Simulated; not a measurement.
# SiO (triplet): one geometry, many settings, part 2 of 2

Gaussian basis; the settings change from run to run. Earlier steps stand in the parts before.

## Step 8: NEVPT2(8,6)/def2-mTZVP

in.yaml

```yaml
crystal:
  periodic: [false, false, false]
  atoms:
    - {symbol: Si, position_ang: [0.000000, 0.000000, 0.000000]}
    - {symbol: O, position_ang: [0.000000, 0.000000, 1.560700]}
basis:
  gaussian: {orbitals: def2-mTZVP}
magnetization: {spin_polarized: false, initial_magnetization: 2}
correlation: {method: sc_nevpt2, electrons: outside_noble_gas, active_space: {window: {electrons: 8, orbitals: 6}}}
scf: {lower_state_search: off}
output: {forces: true}
```

Run with:

```sh
dft run in.yaml --threads 1 --pin off --events-out ev --progress --plain --max-ram 2393MiB
```

Output:

```text
Functional definition: HF
  name "HF"
  cite "Fock, Z. Phys. 61, 126 (1930) doi:10.1007/BF01340294"
  parent pbe
  exchange = exact_x
  correlation = 0
these checks for a lower state are left out or cut short: stability, starts, cluster_reference, orbital_swaps, neighbouring_geometries, increment
391 factors; integrals over basis functions are off by at most 1.1e-3 eV
mean field evaluation 1: about -9892.4299 eV, gradient 4.0e1 eV
mean field evaluation 2: about -9892.4401 eV, gradient 4.0e1 eV
mean field evaluation 4: about -9896.3406 eV, gradient 5.2e0 eV
mean field evaluation 8: about -9896.4479 eV, gradient 4.5e-1 eV
mean field evaluation 16: about -9896.4729 eV, gradient 1.5e-1 eV
mean field -9896.47305671 eV, -363.6886767636 hartree, gradient 6.5e-6 eV, S^2 2.000000; 0 other end points of the search recorded, 0 dependent functions left out
reference -9896.47305671 eV, -363.6886767636 hartree; 12, 10 occupied and 34, 36 virtual orbitals, 391 factors
state -9897.90022231 eV, -363.7411241320 hartree
state -9897.90022231 eV, -363.7411241320 hartree; corrected -9903.53455184 eV, -363.9481819232 hartree
the calculation of the forces begins
Total energy: -9903.53455184 eV, -363.9481819232 hartree
Atom 0 at     0.000000     0.000000     0.000000 Å, force    -0.000000     0.000000    -0.491621 eV/Å
Atom 1 at     0.000000     0.000000     1.560700 Å, force     0.000000     0.000000     0.491621 eV/Å
Dipole moment:    -0.000000    -0.000000    -0.674867 e Å
Checks for a lower state left out: stability, starts, cluster_reference, orbital_swaps, neighbouring_geometries, increment
```

It took 0.75 s on 1 thread of Arm Neoverse V2, shared host.

From the report: 56 determinants; active occupations 1.99, 1.95, 1.90, 1.04, 1.01, 0.10.

## Step 9: CCSD/cc-pVTZ-DK

in.yaml

```yaml
crystal:
  periodic: [false, false, false]
  atoms:
    - {symbol: Si, position_ang: [0.000000, 0.000000, 0.000000]}
    - {symbol: O, position_ang: [0.000000, 0.000000, 1.560700]}
basis:
  gaussian: {orbitals: cc-pVTZ-DK}
magnetization: {spin_polarized: false, initial_magnetization: 2}
hamiltonian: {xc: {name: PBE}}
correlation: {method: ccsd, electrons: valence, diis_vectors: 12}
```

Same command.

Output:

```text
Functional definition: PBE
  name "PBE"
  cite "Perdew, Burke & Ernzerhof, Phys. Rev. Lett. 77, 3865 (1996) doi:10.1103/PhysRevLett.77.3865"
  parent pbe
  parameter kappa = 0.804
  parameter beta = 0.06672455060314922
  exchange = pbe_x(kappa = kappa, mu = beta*pi^2/3)
  correlation = pbe_c(beta = beta)
391 factors; integrals over basis functions are off by at most 1.6e-3 eV
mean field evaluation 1: about -9923.0569 eV, gradient 7.0e1 eV
mean field evaluation 2: about -9923.0521 eV, gradient 7.0e1 eV
mean field evaluation 4: about -9925.6857 eV, gradient 5.0e1 eV
mean field evaluation 8: about -9933.6183 eV, gradient 6.1e0 eV
mean field evaluation 16: about -9933.7483 eV, gradient 2.0e0 eV
mean field evaluation 32: about -9933.7700 eV, gradient 3.6e-3 eV
mean field evaluation 64: about -9933.7712 eV, gradient 2.2e-1 eV
mean field evaluation 96: about -9933.0176 eV, gradient 1.2e1 eV
mean field evaluation 128: about -9933.0939 eV, gradient 5.6e0 eV
mean field evaluation 160: about -9864.0650 eV, gradient 7.7e1 eV
mean field -9933.76999706 eV, -365.0593140407 hartree, gradient 1.3e-6 eV, S^2 2.000000; 14 other end points of the search recorded, 0 dependent functions left out
mean field evaluation 192: about -9914.9217 eV, gradient 1.1e0 eV
mean field evaluation 224: about -9914.9617 eV, gradient 6.7e0 eV
mean field evaluation 256: about -9914.8448 eV, gradient 1.3e0 eV
mean field evaluation 288: about -9915.2682 eV, gradient 5.7e-1 eV
6 core orbitals not correlated: weight in the atoms' cores, before any rotation towards them, 1.000 or more for the frozen orbitals, at most 0.000 for the correlated occupied ones
reference -9913.84702269 eV, -364.3271582370 hartree; 6, 4 occupied and 52, 54 virtual orbitals, 391 factors
second order -9.56002067 eV of doubles, -0.65580772 eV of singles
cycle   1  -8.60652080 eV  change     1.6e0 eV  update   1.8e-1
cycle   2  -9.23226309 eV  change   -6.3e-1 eV  update   1.1e-1
cycle   3  -9.33964258 eV  change   -1.1e-1 eV  update   1.6e-2
cycle   4  -9.34452521 eV  change   -4.9e-3 eV  update   5.9e-3
cycle   5  -9.34752966 eV  change   -3.0e-3 eV  update   1.9e-3
cycle   6  -9.34683627 eV  change    6.9e-4 eV  update   9.0e-4
cycle   7  -9.34623074 eV  change    6.1e-4 eV  update   3.8e-4
cycle   8  -9.34647134 eV  change   -2.4e-4 eV  update   1.3e-4
cycle   9  -9.34656320 eV  change   -9.2e-5 eV  update   6.3e-5
cycle  10  -9.34652547 eV  change    3.8e-5 eV  update   2.9e-5
cycle  11  -9.34653905 eV  change   -1.4e-5 eV  update   1.7e-5
cycle  12  -9.34656172 eV  change   -2.3e-5 eV  update   7.8e-6
cycle  13  -9.34655829 eV  change    3.4e-6 eV  update   3.8e-6
Total energy: -9923.19358098 eV, -364.6706379189 hartree
Relativity: scalar
```

Run time: 11 s. Hardware: 1 thread of Arm Neoverse V2, shared host.

From the report: correlation -9.3466 eV; T1 0.022; largest double amplitude 0.07. The orbitals are Kohn-Sham ones, so correlation energy and T1 don't compare with those on Hartree-Fock orbitals.

## Step 10: MRCISD+Q(relaxed)(4,5)/6-31G

in.yaml

```yaml
crystal:
  periodic: [false, false, false]
  atoms:
    - {symbol: Si, position_ang: [0.000000, 0.000000, 0.000000]}
    - {symbol: O, position_ang: [0.000000, 0.000000, 1.560700]}
basis:
  gaussian: {orbitals: 6-31G}
magnetization: {spin_polarized: false, initial_magnetization: 2}
correlation: {method: fic_mrcisd_q_relaxed, electrons: outside_noble_gas, active_space: {window: {electrons: 4, orbitals: 5}, states: [{multiplicity: 3, weights: [1, 0.5]}, {multiplicity: 5, weights: [1]}]}}
```

Same command.

Output:

```text
Functional definition: HF
  name "HF"
  cite "Fock, Z. Phys. 61, 126 (1930) doi:10.1007/BF01340294"
  parent pbe
  exchange = exact_x
  correlation = 0
392 factors; integrals over basis functions are off by at most 5.3e-8 eV
mean field evaluation 1: about -9889.1266 eV, gradient 3.6e1 eV
mean field evaluation 2: about -9889.2087 eV, gradient 3.6e1 eV
mean field evaluation 4: about -9893.1408 eV, gradient 3.1e0 eV
mean field evaluation 8: about -9893.2897 eV, gradient 1.4e0 eV
mean field evaluation 16: about -9893.5041 eV, gradient 3.9e-1 eV
mean field evaluation 32: about -9893.5397 eV, gradient 4.8e-1 eV
mean field evaluation 64: about -9893.4981 eV, gradient 5.1e-1 eV
mean field evaluation 96: about -9887.5371 eV, gradient 4.3e-1 eV
mean field evaluation 128: about -9894.2115 eV, gradient 1.1e0 eV
mean field evaluation 160: about -9893.8974 eV, gradient 7.0e-6 eV
mean field evaluation 192: about -9893.5078 eV, gradient 4.6e-4 eV
mean field evaluation 224: about -9893.4021 eV, gradient 3.0e0 eV
mean field evaluation 256: about -9893.5078 eV, gradient 1.5e-6 eV
mean field -9894.27669411 eV, -363.6079619268 hartree, gradient 1.5e-6 eV, S^2 2.000000; 17 other end points of the search recorded, 0 dependent functions left out
reference -9894.27669411 eV, -363.6079619268 hartree; 12, 10 occupied and 10, 12 virtual orbitals, 392 factors
state -9894.68237361 eV, -363.6228703735 hartree
state -9894.34502012 eV, -363.6104728616 hartree
contracted CI cycle   1: correlation -0.00000000 eV, -0.0000000000 hartree, residual 1.57e1 eV
contracted CI cycle   2: correlation -2.82491476 eV, -0.1038137025 hartree, residual 2.56e0 eV
contracted CI cycle   3: correlation -2.96336402 eV, -0.1089016190 hartree, residual 1.08e0 eV
contracted CI cycle   4: correlation -2.98964902 eV, -0.1098675752 hartree, residual 3.86e-1 eV
contracted CI cycle   5: correlation -2.99515601 eV, -0.1100699531 hartree, residual 2.38e-1 eV
contracted CI cycle   6: correlation -2.99755581 eV, -0.1101581443 hartree, residual 1.78e-1 eV
contracted CI cycle   7: correlation -2.99880694 eV, -0.1102041224 hartree, residual 1.13e-1 eV
contracted CI cycle   8: correlation -2.99909668 eV, -0.1102147701 hartree, residual 5.23e-2 eV
contracted CI cycle   9: correlation -2.99915179 eV, -0.1102167952 hartree, residual 1.92e-2 eV
contracted CI cycle  10: correlation -2.99915881 eV, -0.1102170533 hartree, residual 5.83e-3 eV
contracted CI cycle  11: correlation -2.99915958 eV, -0.1102170817 hartree, residual 1.91e-3 eV
contracted CI cycle  12: correlation -2.99915968 eV, -0.1102170852 hartree, residual 8.33e-4 eV
state -9894.68237361 eV, -363.6228703735 hartree; corrected -9897.86737684 eV, -363.7399170834 hartree
contracted CI cycle   1: correlation 0.00000000 eV, 0.0000000000 hartree, residual 1.57e1 eV
contracted CI cycle   2: correlation -2.79600065 eV, -0.1027511288 hartree, residual 2.54e0 eV
contracted CI cycle   3: correlation -2.91793162 eV, -0.1072320092 hartree, residual 1.07e0 eV
contracted CI cycle   4: correlation -2.93923880 eV, -0.1080150336 hartree, residual 3.57e-1 eV
contracted CI cycle   5: correlation -2.94204123 eV, -0.1081180212 hartree, residual 1.55e-1 eV
contracted CI cycle   6: correlation -2.94286094 eV, -0.1081481446 hartree, residual 8.44e-2 eV
contracted CI cycle   7: correlation -2.94319244 eV, -0.1081603274 hartree, residual 6.52e-2 eV
contracted CI cycle   8: correlation -2.94335449 eV, -0.1081662824 hartree, residual 4.47e-2 eV
contracted CI cycle   9: correlation -2.94340663 eV, -0.1081681987 hartree, residual 2.40e-2 eV
contracted CI cycle  10: correlation -2.94341903 eV, -0.1081686541 hartree, residual 9.86e-3 eV
contracted CI cycle  11: correlation -2.94342129 eV, -0.1081687372 hartree, residual 4.10e-3 eV
contracted CI cycle  12: correlation -2.94342167 eV, -0.1081687512 hartree, residual 1.69e-3 eV
contracted CI cycle  13: correlation -2.94342175 eV, -0.1081687543 hartree, residual 8.62e-4 eV
state -9894.34502012 eV, -363.6104728616 hartree; corrected -9897.43510900 eV, -363.7240315332 hartree
state -9891.81821222 eV, -363.5176143838 hartree
contracted CI cycle   1: correlation 0.00000000 eV, 0.0000000000 hartree, residual 1.56e1 eV
contracted CI cycle   2: correlation -2.71498198 eV, -0.0997737474 hartree, residual 2.30e0 eV
contracted CI cycle   3: correlation -2.82550527 eV, -0.1038354036 hartree, residual 8.32e-1 eV
contracted CI cycle   4: correlation -2.84072966 eV, -0.1043948896 hartree, residual 2.75e-1 eV
contracted CI cycle   5: correlation -2.84302807 eV, -0.1044793546 hartree, residual 1.09e-1 eV
contracted CI cycle   6: correlation -2.84330486 eV, -0.1044895265 hartree, residual 4.01e-2 eV
contracted CI cycle   7: correlation -2.84334131 eV, -0.1044908657 hartree, residual 1.28e-2 eV
contracted CI cycle   8: correlation -2.84334509 eV, -0.1044910046 hartree, residual 4.68e-3 eV
contracted CI cycle   9: correlation -2.84334556 eV, -0.1044910220 hartree, residual 1.45e-3 eV
state -9891.81821222 eV, -363.5176143838 hartree; corrected -9894.79859897 eV, -363.6271415766 hartree
Total energy: -9896.55341212 eV, -363.6916297707 hartree
```

Run time: 2 s. Hardware: 1 thread of Arm Neoverse V2, shared host.

From the report: 28 determinants; active occupations (of the averaged states) 1.57, 1.00, 0.81, 0.61, 0.01.

## Step 11: The runs in one table

 † marks a result that the program doubts.

```csv
level,correlated,functions,energy (eV),time
CCSD on UHF/STO-3G,valence,14,-9778.5277,0.18 s
HF/aug-cc-pVDZ (beside a point charge),,50,-9896.8234,1.9 s
"CASCI(4,4)/def2-SVP",,32,-9892.1655,0.9 s
CCSD(T) on ROHF/aug-cc-pVDZ,valence,50,-9903.8480,7 s
BCCD(T)/aug-cc-pVDZ (on PBE0 orbitals),outside noble gas,50,-9903.7948,7.5 s
BCCD on ROHF/6-31G †,outside noble gas,22,-9898.0564,1.3 s
"NEVPT2(8,6)/def2-mTZVP",outside noble gas,46,-9903.5346,0.75 s
CCSD/cc-pVTZ-DK (on PBE orbitals),valence,64,-9923.1936,11 s
"MRCISD+Q(relaxed)(4,5)/6-31G (mean of several states)",outside noble gas,22,-9896.5534,2 s
```

## Step 12: Results

The summary covers parts 1 to 2.

```
quantity                                    value
    runs                                        9
quickest               CCSD on UHF/STO-3G, 0.18 s
 slowest  CCSD/cc-pVTZ-DK (on PBE orbitals), 11 s
```

Total energies in different bases, with other cores or another treatment of relativity can't be set against each other. CCSD/cc-pVTZ-DK (on PBE orbitals) took 58 times as long as CCSD on UHF/STO-3G; the jobs differ in more than the method.
